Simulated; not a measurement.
# CHAlO (singlet): correlated methods under varied settings at a displaced geometry (v2)

What do other methods and options give for CHAlO (singlet) at this geometry, and how long do they take?

Method: the settings change from run to run; program: unnamed code, Gaussian basis.

17 further runs of the same task are left out: 7 that didn't finish, 10 set aside as unsound or not needed.

**1. What is computed**

The geometry is a PBE0/def2-TZVP stationary point (not a proven minimum) with its atoms shifted at random (size 0.100 Å).

4 atoms, charge 0, spin multiplicity 1.

Atoms are counted from 1 here; the program's logs count them from 0.

Bond lengths: Al1–C2 2.199 Å, Al1–H4 1.563 Å, C2–O3 1.148 Å. Angles: C2–Al1–H4 84.7°, Al1–C2–O3 156.8°.

As a file:

```xyz
4

Al    0.0607   -0.1066    1.4023
C    -0.1042    0.2040   -0.7681
O    -0.0276   -0.0651   -1.8815
H     0.0555    1.4542    1.4806
```

**2. HF/def2-SVP**

Input file in.yaml:

```yaml
crystal:
  periodic: [false, false, false]
  atoms:
    - {symbol: Al, position_ang: [0.060669, -0.106577, 1.402267]}
    - {symbol: C, position_ang: [-0.104205, 0.204036, -0.768051]}
    - {symbol: O, position_ang: [-0.027585, -0.065051, -1.881499]}
    - {symbol: H, position_ang: [0.055524, 1.454218, 1.480618]}
basis:
  gaussian: {orbitals: def2-SVP}
magnetization: {spin_polarized: true, initial_magnetization: 0}
hamiltonian: {xc: hf}
output: {forces: true, orbitals: {seedname: orbitals}}
```

Command:

```
> dft run in.yaml --threads 1 --pin off --events-out ev --progress --plain --max-ram 2393MiB
```

Log:

```text
Functional definition: HF
  name "HF"
  cite "Fock, Z. Phys. 61, 126 (1930) doi:10.1007/BF01340294"
  parent pbe
  exchange = exact_x
  correlation = 0
485 factors; integrals over basis functions are off by at most 1.1e-3 eV
mean field evaluation 1: about -9658.4911 eV, gradient 1.8e1 eV
mean field evaluation 2: about -9658.5412 eV, gradient 1.8e1 eV
mean field evaluation 4: about -9660.0854 eV, gradient 1.7e0 eV
mean field evaluation 8: about -9660.1211 eV, gradient 1.1e-1 eV
mean field evaluation 16: about -9660.1549 eV, gradient 3.2e-1 eV
mean field evaluation 32: about -9660.0939 eV, gradient 5.1e-1 eV
mean field evaluation 64: about -9659.2977 eV, gradient 3.7e0 eV
mean field evaluation 96: about -9659.8677 eV, gradient 2.0e0 eV
mean field evaluation 128: about -9660.1215 eV, gradient 1.7e-5 eV
mean field -9660.16752593 eV, -355.0046086811 hartree, gradient 4.5e-5 eV, S^2 0.316956; 3 other end points of the search recorded, 0 dependent functions left out
the calculation of the forces begins
reference -9660.16752593 eV, -355.0046086811 hartree; 14, 14 occupied and 37, 37 virtual orbitals, 485 factors
Total energy: -9660.16752593 eV, -355.0046086811 hartree
Atom 0 at     0.060669    -0.106577     1.402267 Å, force     0.013225    -0.711450     0.667584 eV/Å
Atom 1 at    -0.104205     0.204036    -0.768051 Å, force     0.421543    -1.661498    -6.287796 eV/Å
Atom 2 at    -0.027585    -0.065051    -1.881499 Å, force    -0.448432     1.541194     5.403059 eV/Å
Atom 3 at     0.055524     1.454218     1.480618 Å, force     0.013664     0.831754     0.217152 eV/Å
Dipole moment:    -0.052279     0.105303    -0.260308 e Å
```

Run time: 0.81 s. Hardware: 1 thread of Intel Xeon 6975P-C, shared host.

From the report: ⟨S²⟩ of the determinant 0.317 (pure singlet: 0.00).

**3. MRCISD+Q(4,3)/STO-3G**

in.yaml: that of step 2 with these lines changed.

```diff
@@ -8,5 +8,3 @@
 basis:
-  gaussian: {orbitals: def2-SVP}
-magnetization: {spin_polarized: true, initial_magnetization: 0}
-hamiltonian: {xc: hf}
-output: {forces: true, orbitals: {seedname: orbitals}}
+  gaussian: {orbitals: STO-3G}
+correlation: {method: fic_mrcisd_q, electrons: all, active_space: {window: {electrons: 4, orbitals: 3}}}
```

Launched as before.

Log, cut to the lines that bear on the results:

```text
Functional definition: HF
  name "HF"
  cite "Fock, Z. Phys. 61, 126 (1930) doi:10.1007/BF01340294"
  parent pbe
[...]
246 factors; integrals over basis functions are off by at most 7.1e-5 eV
[...]
mean field -9543.65880471 eV, -350.7229921489 hartree, gradient 8.8e-7 eV, S^2 0.000000; 0 other end points of the search recorded, 0 dependent functions left out
reference -9543.65880471 eV, -350.7229921489 hartree; 14, 14 occupied and 6, 6 virtual orbitals, 246 factors
state -9544.65258364 eV, -350.7595128511 hartree
contracted CI cycle   1: correlation 0.00000000 eV, 0.0000000000 hartree, residual 1.51e1 eV
contracted CI cycle   2: correlation -3.49806218 eV, -0.1285514139 hartree, residual 3.44e0 eV
contracted CI cycle   3: correlation -3.82323147 eV, -0.1405011652 hartree, residual 1.21e0 eV
contracted CI cycle   4: correlation -3.85746152 eV, -0.1417590961 hartree, residual 4.35e-1 eV
contracted CI cycle   5: correlation -3.86169231 eV, -0.1419145748 hartree, residual 1.92e-1 eV
contracted CI cycle   6: correlation -3.86266823 eV, -0.1419504392 hartree, residual 9.37e-2 eV
contracted CI cycle   7: correlation -3.86288240 eV, -0.1419583100 hartree, residual 3.78e-2 eV
contracted CI cycle   8: correlation -3.86291393 eV, -0.1419594685 hartree, residual 1.36e-2 eV
contracted CI cycle   9: correlation -3.86291838 eV, -0.1419596321 hartree, residual 6.09e-3 eV
contracted CI cycle  10: correlation -3.86291922 eV, -0.1419596629 hartree, residual 2.30e-3 eV
state -9544.65258364 eV, -350.7595128511 hartree; corrected -9548.90592213 eV, -350.9158201574 hartree
Total energy: -9548.90592213 eV, -350.9158201574 hartree
```

It took 0.33 s on 1 thread of Intel Xeon 6975P-C, shared host.

From the report: 9 determinants; active occupations 1.99, 1.94, 0.07.

**4. BCCD(T) on UHF/STO-3G**

in.yaml: that of step 3 with these lines changed.

```diff
@@ -9,2 +9,4 @@
   gaussian: {orbitals: STO-3G}
-correlation: {method: fic_mrcisd_q, electrons: all, active_space: {window: {electrons: 4, orbitals: 3}}}
+magnetization: {spin_polarized: true, initial_magnetization: 0}
+correlation: {method: bccd_t, electrons: outside_noble_gas}
+scf: {omitted_lower_state_checks: [cluster_reference]}
```

The command is unchanged.

Log, cut to the lines that bear on the results:

```text
Functional definition: HF
  name "HF"
  cite "Fock, Z. Phys. 61, 126 (1930) doi:10.1007/BF01340294"
  parent pbe
[...]
246 factors; integrals over basis functions are off by at most 7.1e-5 eV
[...]
mean field -9543.65880471 eV, -350.7229921489 hartree, gradient 7.1e-7 eV, S^2 0.000000; 4 other end points of the search recorded, 0 dependent functions left out
7 core orbitals not correlated: weight in the atoms' cores, before any rotation towards them, 1.000 or more for the frozen orbitals, at most 0.000 for the correlated occupied ones
reference -9543.65880471 eV, -350.7229921489 hartree; 7, 7 occupied and 6, 6 virtual orbitals, 246 factors
second order -4.44067348 eV of doubles, -0.00000000 eV of singles
cycle   1  -4.30034815 eV  change    1.4e-1 eV  update   1.2e-1
[...]
cycle  11  -4.82307036 eV  change   -2.5e-6 eV  update   1.1e-5
perturbative correction -0.27213139 eV, -0.0100006441 hartree
Total energy: -9548.75400646 eV, -350.9102373593 hartree
Checks for a lower state left out: cluster_reference
```

Wall time 0.18 s (1 thread of Intel Xeon 6975P-C, shared host).

From the report: ⟨S²⟩ of the determinant 0.000 (pure singlet: 0.00); correlation -5.0952 eV; largest double amplitude 0.09.

**5. CCSDT on UHF/STO-3G**

in.yaml: that of step 4 with these lines changed.

```diff
@@ -10,3 +10,3 @@
 magnetization: {spin_polarized: true, initial_magnetization: 0}
-correlation: {method: bccd_t, electrons: outside_noble_gas}
-scf: {omitted_lower_state_checks: [cluster_reference]}
+correlation: {method: ccsdt, electrons: all, diis_vectors: 4}
+output: {forces: true}
```

The command is unchanged.

Log, cut to the lines that bear on the results:

```text
Functional definition: HF
  name "HF"
  cite "Fock, Z. Phys. 61, 126 (1930) doi:10.1007/BF01340294"
  parent pbe
[...]
335 factors; integrals over basis functions are off by at most 3.5e-8 eV
[...]
mean field -9543.65890310 eV, -350.7229957647 hartree, gradient 2.8e-6 eV, S^2 0.000000; 5 other end points of the search recorded, 0 dependent functions left out
determinant -9543.65890310 eV, -350.7229957647 hartree, with singles and doubles -9548.71234886 eV, -350.9087064710 hartree
determinant -9541.65909137 eV, -350.6495040389 hartree, with singles and doubles -9545.86143633 eV, -350.8039373678 hartree
reference -9543.65890310 eV, -350.7229957647 hartree; 14, 14 occupied and 6, 6 virtual orbitals, 335 factors
second order -4.64456318 eV of doubles, -0.00000000 eV of singles
cycle   1  -4.59238564 eV  change    5.2e-2 eV  update   1.3e-1
[...]
cycle  22  -5.32797130 eV  change   -1.4e-7 eV  update   1.8e-7
[...]
Total energy: -9548.98687441 eV, -350.9187950986 hartree
Atom 0 at     0.060669    -0.106577     1.402267 Å, force     0.041588    -0.196911    -0.006869 eV/Å
Atom 1 at    -0.104205     0.204036    -0.768051 Å, force    -0.500972     1.916914     6.167582 eV/Å
Atom 2 at    -0.027585    -0.065051    -1.881499 Å, force     0.471539    -1.831341    -6.293805 eV/Å
Atom 3 at     0.055524     1.454218     1.480618 Å, force    -0.012154     0.111338     0.133092 eV/Å
Dipole moment:    -0.013231    -0.237864    -0.224632 e Å
```

It took 12 s on 1 thread of Intel Xeon 6975P-C, shared host; peak memory 0.32 GiB.

From the report: ⟨S²⟩ of the determinant 0.000 (pure singlet: 0.00); correlation -5.3280 eV; T1 0.012; largest double amplitude 0.08.

**6. CCSD(T) on UHF/def2-SVP**

in.yaml: that of step 5 with these lines changed.

```diff
@@ -8,5 +8,7 @@
 basis:
-  gaussian: {orbitals: STO-3G}
+  gaussian: {orbitals: def2-SVP, point_charges: [{charge: 1.00, position_ang: [3.319, 0.210, -0.193]}]}
 magnetization: {spin_polarized: true, initial_magnetization: 0}
-correlation: {method: ccsdt, electrons: all, diis_vectors: 4}
+hamiltonian: {pseudopotentials: {relativity: none}}
+correlation: {method: ccsd_t, electrons: outside_noble_gas}
+accuracy: high
 output: {forces: true}
```

The command is unchanged.

Log, cut to the lines that bear on the results:

```text
Functional definition: HF
  name "HF"
  cite "Fock, Z. Phys. 61, 126 (1930) doi:10.1007/BF01340294"
  parent pbe
[...]
1010 factors; integrals over basis functions are off by at most 7.7e-9 eV
[...]
mean field -9660.19586252 eV, -355.0056500315 hartree, gradient 5.9e-8 eV, S^2 0.596553; 8 other end points of the search recorded, 0 dependent functions left out
determinant -9660.19586252 eV, -355.0056500315 hartree, with singles and doubles -9670.14558572 eV, -355.3712956153 hartree
determinant -9659.24857576 eV, -354.9708378853 hartree, with singles and doubles -9669.21901905 eV, -355.3372449179 hartree
determinant -9656.87062183 eV, -354.8834496903 hartree, with singles and doubles -9666.97907281 eV, -355.2549284120 hartree
determinant -9659.99193778 eV, -354.9981559358 hartree, with singles and doubles -9670.25931256 eV, -355.3754749995 hartree
7 core orbitals not correlated: weight in the atoms' cores, before any rotation towards them, 1.000 or more for the frozen orbitals, at most 0.000 for the correlated occupied ones
reference -9660.19586252 eV, -355.0056500315 hartree; 7, 7 occupied and 37, 37 virtual orbitals, 1010 factors
second order -9.37555145 eV of doubles, -0.00000000 eV of singles
cycle   1  -9.95730094 eV  change   -7.6e-3 eV  update   1.6e-2
[...]
cycle  33  -10.04149738 eV  change  -4.8e-10 eV  update  6.2e-10
perturbative correction -0.41805043 eV, -0.0153630698 hartree
[...]
Total energy: -9670.65541032 eV, -355.3900313235 hartree
Atom 0 at     0.060669    -0.106577     1.402267 Å, force     0.495583    -0.764483     0.388307 eV/Å
Atom 1 at    -0.104205     0.204036    -0.768051 Å, force    -0.314760    -0.152180    -1.333504 eV/Å
Atom 2 at    -0.027585    -0.065051    -1.881499 Å, force    -0.008135     0.255643     0.739455 eV/Å
Atom 3 at     0.055524     1.454218     1.480618 Å, force    -0.153041     0.765915     0.029349 eV/Å
Dipole moment:    -0.523472     0.035524    -0.181260 e Å
```

It took 15 s on 1 thread of Intel Xeon 6975P-C, shared host; peak memory 0.32 GiB.

From the report: ⟨S²⟩ of the determinant 0.597 (pure singlet: 0.00); correlation -10.4595 eV; T1 0.083; largest double amplitude 0.14. The determinant is far from a pure spin state, so its energy mixes those of several spin states (harmless only where they are near-degenerate, as at dissociation).

**7. All runs side by side**

```tsv
level	correlated	functions	energy (eV)	time
HF/def2-SVP		51	-9660.1675	0.81 s
MRCISD+Q(4,3)/STO-3G	all	20	-9548.9059	0.33 s
BCCD(T) on UHF/STO-3G	outside noble gas	20	-9548.7540	0.18 s
CCSDT on UHF/STO-3G	all	20	-9548.9869	12 s
CCSD(T) on UHF/def2-SVP (beside a point charge)	outside noble gas	51	-9670.6554	15 s
```

**8. Outcome**

| quantity | value |
| --- | --- |
| runs | 5 |
| quickest | BCCD(T) on UHF/STO-3G, 0.18 s |
| slowest | CCSD(T) on UHF/def2-SVP (beside a point charge), 15 s |

What this shows: Total energies in different bases, with other cores or another treatment of relativity can't be set against each other. CCSD(T) on UHF/def2-SVP (beside a point charge) took 83 times as long as BCCD(T) on UHF/STO-3G; the jobs differ in more than the method.
